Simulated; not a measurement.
# Computed properties of Mg

Mg:
```
Mg
1.0
    3.19529     0.00000     0.00000
   -1.59765     2.76721     0.00000
    0.00000     0.00000     5.10756
Mg
2
Cartesian
  0.00000   1.84480   3.83067
  1.59765   0.92240   1.27689
```

Space group P6_3/mmc (No. 194), hcp (Mg type); conventional cell a = 3.1953 Å, b = 3.1953 Å, c = 5.1076 Å, α = 90.00°, β = 90.00°, γ = 120.00°.

Method: DFT-r²SCAN with PAW potentials. Geometry: relaxed at this level of theory. Other levels are named where they apply.

Cell and energy:

* **Volume per atom**: 22.58 Å³
* **Density**: 1.79 g/cm³

Electronic structure:

Electronic character: metallic (no gap)
Density of states at the Fermi level: 0.36 states/eV per atom (mean over ±0.08 eV)

Mechanics:

* **Bulk modulus (Birch–Murnaghan fit)**: 39.6 GPa
* **Pressure derivative B′**: 3.9
* **Elastic constants (relaxed ions, GPa)**: C11 = 68.9, C12 = 27.6, C13 = 21.1, C33 = 80.9, C44 = 22.7
* **Mechanical stability**: stable (all eigenvalues of C positive)
* **Hill bulk and shear moduli**: 39.8 and 23.0 GPa
* **Young's modulus**: 57.8 GPa
* **Poisson's ratio**: 0.26
* **Debye temperature from the elastic constants**: 420 K

Phonons:

- Highest zone-centre frequency = 269 cm^-1
- Zone-centre stability = no imaginary mode at Γ

Measured values beside these (the calculation is for a static lattice, so differences also hold thermal and zero-point effects unless the basis says static lattice):

| quantity | measured | r²SCAN | basis and source |
|---|---|---|---|
| V (Å³/atom) | 22.65 | 22.58 | static lattice; 0 K; as given in K. Lejaeghere, V. Van Speybroeck, G. Van Oost et al., Critical reviews in solid state and materials sciences (2013), arXiv:1204.2733 |
| B₀ (GPa) | 38.6 | 39.6 | static lattice; 0 K; as given in K. Lejaeghere, V. Van Speybroeck, G. Van Oost et al., Critical reviews in solid state and materials sciences (2013), arXiv:1204.2733 |
| C11 (GPa) | 63.5 | 68.9 | 0 K or low temperature; 0 K; extrapolated to 0 K; zero-point effects included; as given in arXiv:2305.03577 |
| C12 (GPa) | 25.9 | 27.6 | 0 K or low temperature; 0 K; extrapolated to 0 K; zero-point effects included; as given in arXiv:2305.03577 |
| C13 (GPa) | 21.7 | 21.1 | 0 K or low temperature; 0 K; extrapolated to 0 K; zero-point effects included; as given in arXiv:2305.03577 |
| C33 (GPa) | 66.5 | 80.9 | 0 K or low temperature; 0 K; extrapolated to 0 K; zero-point effects included; as given in arXiv:2305.03577 |
| C44 (GPa) | 18.4 | 22.7 | 0 K or low temperature; 0 K; extrapolated to 0 K; zero-point effects included; as given in arXiv:2305.03577 |

The r²SCAN relaxation kept the symmetry of its start. As this level gives no gap, shear constants depend on the k-mesh and smearing (Fermi–Dirac, 0.1 eV here). As this level gives no gap, phonon frequencies hold no LO–TO term and depend on the k-mesh and smearing (Fermi–Dirac, 0.1 eV here). Axis ratios of metals converge slowly with the k-mesh, so a and c are less sure than the volume. On the denser mesh and wider smearing of the elastic run this cell carries a stress of 0.6 GPa.

Potentials: the earlier of the program's two PAW sets. The files were generated under PBE; for other functionals the program regenerates the frozen cores, and for LDA and PBEsol the local potential too.
